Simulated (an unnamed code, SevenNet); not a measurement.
**Lattice parameter a of 1T (CdI2-type) PtSe2: levels of theory against measurement**

Reference value: 3.727 Å (measured, temperature not stated, not corrected to a static lattice; as tabulated in Björkman (2014), arXiv:1406.2436).

| level (code) | value (Å) | difference (%) |
|---|---|---|
| SevenNet-l3i5 | 3.745 | +0.48 |
| LDA (unnamed code) | 3.741 | +0.38 |
| PBE (unnamed code) | 3.752 | +0.67 |
| PBEsol (unnamed code) | 3.760 | +0.89 |
| PBEsol+SOC (unnamed code) | 3.757 | +0.80 |
| PBE-D3(BJ) (unnamed code) | 3.772 | +1.21 |
| PBE-D4 (unnamed code) | 3.773 | +1.23 |
| rVV10 (unnamed code) | 3.826 | +2.66 |
| r²SCAN (unnamed code) | 3.717 | -0.27 |
| r²SCAN-D4 (unnamed code) | 3.725 | -0.05 |
| HSE06 (unnamed code) | 3.695 | -0.86 |
| PBE0 (unnamed code) | 3.692 | -0.94 |

Leaving aside SevenNet-l3i5 (doubt noted below): The reference's temperature isn't stated, so close values are not ranked against it. Off by more than 1.25 %, or 1.75 % on the side where a correction would as a rule narrow the miss (bounds picked here): rVV10 (+2.66 %).

The reference isn't brought to a static lattice, while the calculations are for one, so the differences are not the levels' errors alone.  Density-functional levels without +SOC have no spin–orbit coupling. SevenNet-l3i5: its c of 6.50 Å is close to the 6.47 Å of PBE, the kind of data it was trained on, which lacks a dispersion term to hold the layers together. SevenNet-l3i5: the cell moved over 20 % in volume from its start. LDA: LDA has no dispersion term either, though it tends to give short spacings of layers, chains or molecules. PBE, r²SCAN, HSE06, PBE0: the layers end far apart (c of 5.8 to 6.6 Å, against 5.08 Å in the cell SevenNet-l3i5 started from), where the minimum can be shallow. PBE, PBEsol, PBEsol+SOC, r²SCAN, HSE06, PBE0: the cell comes from a level without a dispersion term, which matters for the spacing of layers, chains or molecules. Cutoffs and k meshes differ between the levels. The unnamed code's density-functional and Hartree–Fock values are scalar-relativistic unless marked +SOC, with PAW data made under PBE.

Machine-learned potentials (SevenNet-l3i5) are trained on DFT data: a solid inside that data is no test of them.

Differences are worked out from the printed values.

The unnamed code is an electronic-structure program.
